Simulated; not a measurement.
Diamond, treated with PBE (plane waves, PAW).

Settings: plane-wave cutoff 520 eV, 16×16×16 k mesh, scalar-relativistic PAW data made under PBE.

Computed at the level's own relaxed cell.

Elastic tensor (GPa, Voigt notation, ions relaxed):

```
 1051.2   124.6   124.6     0.0     0.0     0.0
  124.6  1051.2   124.6     0.0     0.0     0.0
  124.6   124.6  1051.2     0.0     0.0     0.0
    0.0     0.0     0.0   558.1     0.0     0.0
    0.0     0.0     0.0     0.0   558.1     0.0
    0.0     0.0     0.0     0.0     0.0   558.1
```

Worked from these constants: the tetragonal shear constant is C′ = (C11 − C12)/2 = 463.3 GPa against C44 = 558.1 GPa, so the tetragonal shear is the softer. The Zener ratio C44/C′ is 1.20 (1 for an isotropic solid), and the Cauchy pressure C12 − C44 is -433.5 GPa. With C11 + 2C12 = 1300.4 GPa all three Born conditions hold; they don't test modes at the zone boundary.

Measured, for comparison: elastic constant C11 1081 GPa, elastic constant C12 125 GPa, elastic constant C44 579 GPa (low temperature, not corrected to a static lattice; as tabulated in Tanner et al. (2021), arXiv:2110.11888). Computed less measured: elastic constant C11 -2.8 %, elastic constant C12 the same to the nearest GPa, elastic constant C44 -3.6 %.

The program is an electronic-structure code.
